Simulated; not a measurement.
System: HfO₂ (P2₁/c, No. 14). Method: PBE (PAW).

Numerical settings: plane-wave cutoff 520 eV, 8×8×8 k mesh, Fermi–Dirac smearing 0.01 eV, scalar-relativistic PAW data made under PBE.

Cell (relaxed at this level):

HfO2 is modelled in the monoclinic space group P2₁/c (No. 14), Pearson symbol mP12. Lattice parameters: a = 5.1615 Å, b = 5.2115 Å, c = 5.3521 Å, α = γ = 90.00°, β = 99.66°. Hf on 4e is coordinated by 7 O at 2.052–2.271 Å. O1 on 4e has 4 Hf at 2.156–2.271 Å. O2 on 4e sees 3 Hf at 2.052–2.150 Å. (Neighbours: up to the widest gap in distance over summed covalent radii, below 1.35, at either atom; cation-cation and far metal-metal contacts left out.)

Task: Predict the bulk modulus, Γ–Γ gap and band gap.

Result: 
* **bulk modulus**: 185 GPa
* **Γ–Γ gap**: 4.53 eV
* **band gap**: 4.04 eV

Measured, for comparison: band gap 5.7 eV (temperature not stated, not corrected to a static lattice, sources range from 5.70 to 5.84; as tabulated in Choudhary et al. (2018), arXiv:1804.01032).

Note: this is the baddeleyite-type structure, the stable phase of HfO₂ at ambient conditions.

Spin–orbit coupling is not included.

Computed values are for the static lattice.

Computing time: very roughly 2.2 core-hours.

The program is an electronic-structure code.
